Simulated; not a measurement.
According to plane-wave PAW HSE06, K2S in the anti-fluorite structure (Fm-3m) relaxes to a = 7.420 Å. K has 4 nearest neighbours from 3.21 Å (tetrahedral); S has 8 nearest neighbours from 3.21 Å (cubic).

It is gapped at this level: 3.29 eV (indirect). The valence maximum lies at X and the conduction minimum at Γ.

An equation-of-state fit gives a bulk modulus of 19.6 GPa. Bader charges are K +0.78, S -1.56 e.

Measured, for comparison: a (Å) 7.391 [temperature not stated; as given in Syrotyuk, Shved, Condensed Matter Physics (2015), arXiv:1510.06546] against 7.420. The calculation is for a static lattice.

Symmetry was held in the HSE06 relaxation. The hybrid was solved on a coarse mesh, the path and, where they were found, the r²SCAN edge points; its band edges are the extreme levels among these.

Potentials: the later of the program's two PAW sets.
